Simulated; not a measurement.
BaSnO₃ (cubic perovskite): measured values beside static-lattice DFT from the program (plane waves, PAW), each functional on its own relaxed cell.

Basis and source of the measured values:
- a, V: temperature not stated; as given in Woong-Jhae Lee, Hyung Joon Kim, Jeonghun Kang et al., Annual Review of Materials Research (2017), arXiv:1707.09778
- gap: indirect, from the absorption edge of a single crystal; temperature not stated; as given in Hyung Joon Kim, Useong Kim, Tai Hoon Kim et al., Physical Review B (2012), arXiv:1207.0764
- ε∞: temperature not stated; as given in Jiangang He, Cesare Franchini, Journal of Physics Condensed Matter (2017), arXiv:1706.08159

```tsv
quantity	measured	LDA	PBEsol	r²SCAN
a (Å)	4.116	4.083	4.122	4.131
V (Å³/atom)	13.95	13.61	14.01	14.10
gap (eV)	2.95	1.14	0.86	1.56
ε∞	3.30	4.79	4.96	4.35
gap with spin–orbit coupling (eV)	2.95	–	0.86	1.57
```

Where the basis is not the static lattice, differences also hold thermal and zero-point effects, which the calculations leave out.

All cells were relaxed under the symmetry of their starts (and spin orders); stability against distortions was not tested throughout. Spin–orbit coupling is left out wherever it is not named.

Potentials: the later of the program's two PAW sets.

The program is a plane-wave DFT code.
